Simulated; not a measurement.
With DFT-PBE with PAW potentials, Ti in the hcp (Mg type) structure (P6_3/mmc) relaxes to a = 2.939 Å, c = 4.648 Å. Ti has 12 nearest neighbours from 2.88 Å (anticuboctahedral).

Electronic character: metallic (no gap).

The bulk modulus is 112 GPa. The relaxed-ion elastic constants in GPa are C11 = 162, C12 = 95.0, C13 = 75.9, C33 = 187, C44 = 40.0. The elastic constants imply a Debye temperature near 380 K.

Measured, for comparison: V (Å³/atom) 17.50 [static lattice; 0 K; as given in K. Lejaeghere, V. Van Speybroeck, G. Van Oost et al., Critical reviews in solid state and materials sciences (2013), arXiv:1204.2733] against 17.39; B₀ (GPa) 108 [static lattice; 0 K; as given in Vázquez-Parga, Fernández-Martínez, Viñes, J. Chem. Theory Comput. (2023), doi:10.1021/acs.jctc.3c00612] against 112; C11 (GPa) 176 [0 K or low temperature; 4 K; as given in Alberto Ferrari, Malte Schröder, Yury Lysogorskiy et al., Modelling and Simulation in Materials Science and Engineering (2019), arXiv:1905.01197] against 162. The calculation is for a static lattice.

The PBE relaxation kept the symmetry of its start. No spin polarisation was allowed. As this level gives no gap, shear constants depend on the k-mesh and smearing (Fermi–Dirac, 0.1 eV here). Axis ratios of metals converge slowly with the k-mesh, so a and c are less sure than the volume.

Potentials: the later of the program's two PAW sets.
